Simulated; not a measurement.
# CHO2 (charge +1): harmonic frequencies at the relaxed geometry, by script

At which frequencies does CHO2 (charge +1) vibrate? A script is to give harmonic frequencies at the relaxed geometry; the system is CHO2 (charge +1). SMILES: O=C=[OH+].

Program: the Python package of the program. Level of theory: PBE0+D3(BJ)/def2-SVP. These are calculated values, not measurements.

## 1. Starting point

Bond lengths: O1–C2 1.173 Å, C2–O3 1.399 Å, O3–H4 0.984 Å. Angles: O1–C2–O3 178.5°, C2–O3–H4 109.2°.

The script holds or builds the structure itself.

## 2. The script

cho2_freq.py reads:

```python
"""Vibrations and zero-point energy of CHO2(+)."""

import itertools

import dft as az
from ase import Atoms
from ase.data import atomic_numbers, covalent_radii
from ase.thermochemistry import IdealGasThermo
import numpy as np

GEOMETRY = """
O     1.66270   -0.14150   -0.12180
C     0.51380   -0.13280    0.11560
O    -0.86200   -0.10360    0.36760
H    -1.31450    0.37790   -0.36140
"""


def main() -> None:
    system = az.Crystal.molecule()
    for line in GEOMETRY.strip().splitlines():
        symbol, *xyz = line.split()
        system = system.atom(symbol, [float(v) for v in xyz])

    calculation = system.calculation()
    calculation = calculation.basis(gaussian="def2-SVP").functional("pbe0", dispersion="d3bj")
    calculation = calculation.charge(1)
    symbols = [site.symbol for site in system.cartesian_sites]
    start = np.array([site.position_ang for site in system.cartesian_sites], dtype=float)
    report = calculation.relax(force_tolerance=0.003, max_steps=100).run(threads=1, backend="cpu").report
    end = np.array(report["positions_ang"])

    # pairs closer than 1.2 times the sum of covalent radii, before or after
    radius = [covalent_radii[atomic_numbers[s]] for s in symbols]
    span = lambda where, i, j: np.linalg.norm(where[i] - where[j])
    bonded = [(i, j) for i, j in itertools.combinations(range(len(symbols)), 2) if min(span(start, i, j), span(end, i, j)) < 1.2 * (radius[i] + radius[j])]
    print("pair        before    after (A)")
    for i, j in bonded:
        print(f"{symbols[i]}{i}-{symbols[j]}{j}".ljust(10), f"{span(start, i, j):8.4f} {span(end, i, j):8.4f}")
    for first, second in list(itertools.combinations(bonded, 2)):
        shared = set(first) & set(second)
        if shared and symbols[(j := shared.pop())] != "H":
            i, k = sorted((set(first) | set(second)) - {j})
            u, v = end[i] - end[j], end[k] - end[j]
            angle = np.degrees(np.arccos(np.clip(u @ v / np.linalg.norm(u) / np.linalg.norm(v), -1, 1)))
            print(f"final angle {symbols[i]}{i}-{symbols[j]}{j}-{symbols[k]}{k}: {angle:.2f} deg")

    # same settings at the minimum
    minimum = az.Crystal.molecule()
    for symbol, place in zip(symbols, end):
        minimum = minimum.atom(symbol, place.tolist())
    vibrating = (
        minimum.calculation()
        .basis(gaussian="def2-SVP")
        .functional("pbe0", dispersion="d3bj")
        .charge(1)
        .phonons(temperatures=(298.15, 498.15, 100))
    )
    vib = vibrating.run(threads=1, backend="cpu").report["vibrations"]
    sums = vib["harmonic_sums"]
    modes = [m["omega_inv_cm"] for m in sums["modes_at_gamma"] if m["rigid_motion"] == "no"]
    for number, w in enumerate(modes, start=1):
        print(f"mode {number:2d} {w:9.1f} 1/cm {w / 8065.544 * 1000:8.2f} meV")
    print("imaginary modes:", sum(w < 0 for w in modes), " zero-point energy:", round(sums["zero_point_energy_ev"], 4), "eV")
    # rigid rotor and ideal gas, symmetry number taken as one
    gas = IdealGasThermo(vib_energies=[w / 8065.544 for w in modes if w > 0], geometry="linear" if len(modes) == 3 * len(symbols) - 5 else "nonlinear",
                         atoms=Atoms(symbols, positions=end), symmetrynumber=1, spin=0.0)
    print(f"H(298 K) - E = {gas.get_enthalpy(298.15, verbose=False):.4f} eV")
    print(f"S(298 K, 1 bar) = {96485.33 * gas.get_entropy(298.15, 1e5, verbose=False):.1f} J/(mol K) with symmetry number 1")


if __name__ == "__main__":
    main()
```

## 3. The run

Started as:

```sh
> python cho2_freq.py
```

Q: Predict the main results. Wanted: moves of the relaxation of run 1; energy gained in run 1; last largest force component of run 1; highest frequency; imaginary modes; zero-point energy.

The runs gave:

```
                             quantity        value
                        runs compared            2
     moves of the relaxation of run 1            8
               energy gained in run 1     1.083 eV
last largest force component of run 1  0.0029 eV/Å
                    highest frequency    3566 cm⁻¹
                      imaginary modes            0
                    zero-point energy     0.589 eV
```

**Reading.** The relaxed geometry gives a rotational constant B of 10840 MHz for the commonest isotopes; measured is 10773.7 MHz (“Accurate sub-millimetre rest-frequencies for HOCO^+ and DOCO^+ ions”, 2017, arxiv:1703.08609), a miss of +0.6 %. Ground-state constants hold zero-point motion. Run 1: The relaxation took 8 moves; the largest shift is 0.167 Å, of atom 3 (O). All frequencies are real, so the geometry is a minimum. The values are harmonic; measured fundamentals also hold anharmonic shifts, mostly downward for stretches. The frequencies are harmonic and unscaled, in a modest basis. The entropy takes a symmetry number of 1; a symmetric molecule's is lower by R ln(sigma).

**Sources of the measured values.**

“Accurate sub-millimetre rest-frequencies for HOCO^+ and DOCO^+ ions”, 2017, arxiv:1703.08609 reports, for the gas of CHO2: rotational constant 10773.7 ± 0.00026 MHz.

Time and hardware: 3 timed runs behind this (inputs of 4 atoms) needed 8.2 to 19 s of wall time each, on one thread of Arm Neoverse V1. The hosts were shared, and the program was a development build.
